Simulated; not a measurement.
With DFT-PBEsol with PAW potentials, CoSi2 in the fluorite or antifluorite type structure (Fm-3m) relaxes to a = 5.313 Å. Co has 8 nearest neighbours from 2.30 Å (cubic). Its formation energy from the elements is -0.58 eV/atom, with no fitted shifts.

Electronic character: metallic (no gap).

An equation-of-state fit gives a bulk modulus of 194 GPa. The relaxed-ion elastic constants in GPa are C11 = 262, C12 = 161, C44 = 95.3. The elastic constants imply a Debye temperature near 548 K. The highest mode at Γ lies at 343 cm^-1.

Measured, for comparison: a (Å) 5.365 [room temperature; as given in Ganesh Hegde, R. Chris Bowen, Applied Physics Letters (2014), arXiv:1405.1317] against 5.313; ΔH_f (eV/atom) -0.36 [room temperature; 298 K; as given in Amanda Wang, Ryan Kingsbury, Matthew McDermott et al., Scientific Reports (2021), doi:10.1038/s41598-021-94550-5] against -0.58. The calculation is for a static lattice.

Symmetry was held in the PBEsol relaxation. No spin polarisation was allowed. As this level gives no gap, shear constants depend on the k-mesh and smearing (Fermi–Dirac, 0.1 eV here). As this level gives no gap, phonon frequencies hold no LO–TO term and depend on the k-mesh and smearing (Fermi–Dirac, 0.1 eV here). The references are the lowest solids computed at this level, not always the standard phases.

Potentials: the earlier of the program's two PAW sets. The files were generated under PBE; for other functionals the program regenerates the frozen cores, and for LDA and PBEsol the local potential too.
